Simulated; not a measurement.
**(LiH)2 ring (Li₂H₂): a spread of methods and bases**

Aim: run (LiH)2 ring (Li₂H₂) under a spread of inputs, and see what each costs and gives.

Program: an electronic-structure code, Gaussian basis. Level of theory: the settings change from run to run. These are calculated values, not measurements.

## Step 1: The geometry

An earlier PBE-D4 in a triple-zeta def2 set relaxation fixed the geometry.

4 atoms, charge 0, spin multiplicity 1.

Atoms are counted from 1 here; the program's logs count them from 0.

Bond lengths: Li1–H2 1.746 Å, Li1–Li3 2.283 Å, Li1–H4 1.746 Å, H2–Li3 1.746 Å, Li3–H4 1.746 Å. Angles: H2–Li1–Li3 49.2°, H2–Li1–H4 98.4°, Li3–Li1–H4 49.2°, Li1–H2–Li3 81.6°, Li1–Li3–H2 49.2°, Li1–Li3–H4 49.2°, H2–Li3–H4 98.4°, Li1–H4–Li3 81.6°.

As a file:

```xyz
4
H2Li2
Li    0.7770    0.4849   -0.6814
H    -0.7374    1.0952   -0.0615
Li   -0.7770   -0.4849    0.6814
H     0.7374   -1.0952    0.0615
```

## Step 2: SPW92/def2-mTZVP

Set apart from the defaults: high accuracy.

in.yaml

```yaml
crystal:
  periodic: [false, false, false]
  atoms:
    - {symbol: Li, position_ang: [0.776997, 0.484880, -0.681359]}
    - {symbol: H, position_ang: [-0.737376, 1.095177, -0.061514]}
    - {symbol: Li, position_ang: [-0.776978, -0.484860, 0.681388]}
    - {symbol: H, position_ang: [0.737356, -1.095187, 0.061485]}
basis:
  gaussian: {orbitals: def2-mTZVP}
hamiltonian: {xc: {name: SPW92}}
accuracy: high
```

On the command line:

```bash
dft run in.yaml --threads 4 --pin off --events-out ev --progress --plain --max-ram 3916MiB
```

What it wrote:

```text
Functional definition: SPW92
  name "SPW92"
  cite "Dirac, Proc. Camb. Phil. Soc. 26, 376 (1930) doi:10.1017/S0305004100016108"
  cite "Slater, Phys. Rev. 81, 385 (1951) doi:10.1103/PhysRev.81.385"
  cite "Perdew & Wang, Phys. Rev. B 45, 13244 (1992) doi:10.1103/PhysRevB.45.13244"
  exchange = slater_x
  correlation = pw_c
452 factors; integrals over basis functions are off by at most 5.6e-9 eV
mean field evaluation 1: about -431.1002 eV, gradient 1.9e1 eV
mean field evaluation 2: about -432.1910 eV, gradient 1.1e1 eV
mean field evaluation 4: about -432.9209 eV, gradient 5.0e-1 eV
mean field evaluation 8: about -432.9220 eV, gradient 8.6e-3 eV
mean field evaluation 16: about -432.9220 eV, gradient 2.2e-8 eV
mean field -432.92196549 eV, -15.9095887866 hartree, gradient 8.8e-9 eV, S^2 0.000000; 0 other end points of the search recorded, 0 dependent functions left out
reference -432.92197009 eV, -15.9095889558 hartree; 4, 4 occupied and 18, 18 virtual orbitals, 452 factors
Total energy: -432.92197009 eV, -15.9095889558 hartree
```

Run time: 0.56 s. Hardware: 4 threads of Intel Xeon at 2.50GHz, shared host.

## Step 3: rPW86-PBE/cc-pVDZ

This run has density fitting with def2-universal-jkfit, a grid of angular degree 23.

Changes to in.yaml since step 2:

```diff
@@ -8,4 +8,5 @@
 basis:
-  gaussian: {orbitals: def2-mTZVP}
-hamiltonian: {xc: {name: SPW92}}
-accuracy: high
+  gaussian: {orbitals: cc-pVDZ, fitting: {mean_field: def2-universal-jkfit}, final_grid: {core_spheres: 8, valence_spheres: 7, degree: 23}}
+hamiltonian: {xc: {name: rPW86-PBE}}
+scf: {omitted_lower_state_checks: [starts]}
+output: {forces: true}
```

Launched as before.

What it wrote:

```text
Functional definition: rPW86-PBE
  name "rPW86-PBE"
  cite "Murray, Lee & Langreth, J. Chem. Theory Comput. 5, 2754 (2009) doi:10.1021/ct900365q"
  cite "Perdew, Burke & Ernzerhof, Phys. Rev. Lett. 77, 3865 (1996) doi:10.1103/PhysRevLett.77.3865"
  parent pbe
  exchange = rpw86_x
  correlation = pbe_c
these checks for a lower state are left out or cut short: starts
138 factors; integrals over basis functions are off by at most 4.6e-1 eV
mean field evaluation 1: about -441.1958 eV, gradient 2.0e1 eV
mean field evaluation 2: about -442.0146 eV, gradient 1.4e1 eV
mean field evaluation 4: about -443.3231 eV, gradient 1.3e-1 eV
mean field evaluation 8: about -443.3225 eV, gradient 6.6e-4 eV
mean field -443.32252023 eV, -16.2918021238 hartree, gradient 1.2e-5 eV, S^2 0.000000; 0 other end points of the search recorded, 0 dependent functions left out
the calculation of the forces begins
reference -443.32264982 eV, -16.2918068858 hartree; 4, 4 occupied and 34, 34 virtual orbitals, 138 factors
Total energy: -443.32264982 eV, -16.2918068858 hartree
Atom 0 at     0.776997     0.484880    -0.681359 Å, force     0.037285     0.023265    -0.032747 eV/Å
Atom 1 at    -0.737376     1.095177    -0.061514 Å, force    -0.049731     0.073908    -0.004116 eV/Å
Atom 2 at    -0.776978    -0.484860     0.681388 Å, force    -0.037324    -0.023295     0.032681 eV/Å
Atom 3 at     0.737356    -1.095187     0.061485 Å, force     0.049770    -0.073878     0.004182 eV/Å
Dipole moment:     0.000019     0.000015     0.000032 e Å
Checks for a lower state left out: starts
```

Run time: 0.41 s. Hardware: 4 threads of Intel Xeon at 2.50GHz, shared host.

Largest force 0.089 eV/Å, dipole 0.00 D.

## Step 4: revPBE/6-31G*

This run has finite nuclei, D4 dispersion, relativity set to none.

in.yaml

```yaml
crystal:
  periodic: [false, false, false]
  atoms:
    - {symbol: Li, position_ang: [0.776997, 0.484880, -0.681359]}
    - {symbol: H, position_ang: [-0.737376, 1.095177, -0.061514]}
    - {symbol: Li, position_ang: [-0.776978, -0.484860, 0.681388]}
    - {symbol: H, position_ang: [0.737356, -1.095187, 0.061485]}
basis:
  gaussian: {orbitals: "6-31G*", nuclear_model: gaussian}
hamiltonian: {xc: {name: revPBE}, dispersion: d4, pseudopotentials: {relativity: none}}
```

Same command.

What it wrote:

```text
Functional definition: revPBE
  name "revPBE"
  cite "Zhang & Yang, Phys. Rev. Lett. 80, 890 (1998) doi:10.1103/PhysRevLett.80.890"
  cite "Perdew, Burke & Ernzerhof, Phys. Rev. Lett. 77, 3865 (1996) doi:10.1103/PhysRevLett.77.3865"
  parameter kappa = 1.245
  parameter beta = 0.06672455060314922
  exchange = pbe_x(kappa = kappa, mu = beta*pi^2/3)
  correlation = pbe_c(beta = beta)
334 factors; their error is unknown
mean field evaluation 1: about -439.4905 eV, gradient 1.8e1 eV
mean field evaluation 2: about -440.1840 eV, gradient 1.2e1 eV
mean field evaluation 4: about -441.1367 eV, gradient 8.6e-2 eV
mean field evaluation 8: about -441.1180 eV, gradient 1.5e-4 eV
mean field -441.11804322 eV, -16.2107890877 hartree, gradient 5.7e-6 eV, S^2 0.000000; 0 other end points of the search recorded, 0 dependent functions left out
reference -441.11810464 eV, -16.2107913450 hartree; 4, 4 occupied and 30, 30 virtual orbitals, 334 factors
Total energy: -441.30056148 eV, -16.2174965099 hartree
```

Wall time 0.36 s (4 threads of Intel Xeon at 2.50GHz, shared host).

## Step 5: CAM-B3LYP/def2-SVP

Set apart from the defaults: a point charge of -1.00 e beside it, D4 dispersion.

Changes to in.yaml since step 4:

```diff
@@ -8,3 +8,5 @@
 basis:
-  gaussian: {orbitals: "6-31G*", nuclear_model: gaussian}
-hamiltonian: {xc: {name: revPBE}, dispersion: d4, pseudopotentials: {relativity: none}}
+  gaussian: {orbitals: def2-SVP, point_charges: [{charge: -1.00, position_ang: [3.863, -0.197, -0.091]}]}
+hamiltonian: {xc: {name: CAM-B3LYP}, dispersion: d4}
+scf: {omitted_lower_state_checks: [starts]}
+output: {forces: true}
```

Launched as before.

What it wrote:

```text
Functional definition: CAM-B3LYP
  name "CAM-B3LYP"
  cite "Yanai, Tew & Handy, Chem. Phys. Lett. 393, 51 (2004) doi:10.1016/j.cplett.2004.06.011"
  cite "Iikura, Tsuneda, Yanai & Hirao, J. Chem. Phys. 115, 3540 (2001) doi:10.1063/1.1383587"
  cite "Becke, Phys. Rev. A 38, 3098 (1988) doi:10.1103/PhysRevA.38.3098"
  cite "Lee, Yang & Parr, Phys. Rev. B 37, 785 (1988) doi:10.1103/PhysRevB.37.785"
  cite "Vosko, Wilk & Nusair, Can. J. Phys. 58, 1200 (1980) doi:10.1139/p80-159"
  parameter alpha = 0.19
  parameter beta = 0.46
  parameter omega = 0.33/bohr
  parameter ac = 0.81
  # Exact exchange under (alpha + beta erf(omega r))/r, Becke's under what is left of 1/r.
  exchange = (1 - alpha - beta)*b88_x + beta*b88_x_sr(omega) + alpha*exact_x + beta*exact_x_lr(omega)
  correlation = (1 - ac)*vwn5_c + ac*lyp_c
these checks for a lower state are left out or cut short: starts
360 factors; integrals over basis functions are off by at most 8.3e-4 eV
156 factors; integrals over basis functions are off by at most 1.9e-5 eV
mean field evaluation 1: about -439.9603 eV, gradient 1.3e1 eV
mean field evaluation 2: about -440.7268 eV, gradient 2.2e0 eV
mean field evaluation 4: about -440.7531 eV, gradient 2.4e-1 eV
mean field evaluation 8: about -440.7527 eV, gradient 7.6e-3 eV
mean field -440.75267937 eV, -16.1973622140 hartree, gradient 1.2e-5 eV, S^2 0.000000; 0 other end points of the search recorded, 0 dependent functions left out
the calculation of the forces begins
reference -440.75280504 eV, -16.1973668322 hartree; 4, 4 occupied and 24, 24 virtual orbitals, 360 factors
Total energy: -440.79869221 eV, -16.1990531545 hartree
Atom 0 at     0.776997     0.484880    -0.681359 Å, force     0.913254    -0.311948     0.308221 eV/Å
Atom 1 at    -0.737376     1.095177    -0.061514 Å, force    -0.313355     0.094942     0.010397 eV/Å
Atom 2 at    -0.776978    -0.484860     0.681388 Å, force     0.387097     0.069663    -0.185125 eV/Å
Atom 3 at     0.737356    -1.095187     0.061485 Å, force    -0.773513    -0.191473     0.072729 eV/Å
Dipole moment:     0.267828     0.048571    -0.064781 e Å
Checks for a lower state left out: starts
```

Wall time 0.7 s (4 threads of Intel Xeon at 2.50GHz, shared host).

Largest force 1.013 eV/Å, dipole 1.34 D.

## Step 6: The runs in one table

| level | charge | multiplicity | geometry | functions | energy (eV) | time |
| --- | --- | --- | --- | --- | --- | --- |
| SPW92/def2-mTZVP | 0 | 1 | relaxed | 22 | -432.922 | 0.56 s |
| rPW86-PBE/cc-pVDZ | 0 | 1 | relaxed | 38 | -443.323 | 0.41 s |
| revPBE/6-31G* | 0 | 1 | relaxed | 34 | -441.301 | 0.36 s |
| CAM-B3LYP/def2-SVP | 0 | 1 | relaxed, point charge | 28 | -440.799 | 0.7 s |

## Step 7: Summary of results

| quantity | value |
| --- | --- |
| runs | 4 |
| quickest | revPBE/6-31G*, 0.36 s |
| slowest | CAM-B3LYP/def2-SVP, 0.7 s |
| spread of total energies, same state and geometry | 10.4 eV |

The times lie within a factor of two. Total energies at one charge and spin differ by 10 eV between levels, so only differences within one level mean anything. At the PBE-D4/def2-TZVP geometry and in the same state, runs without warnings or point charges leave forces up to 0.09 eV/Å (rPW86-PBE/cc-pVDZ).
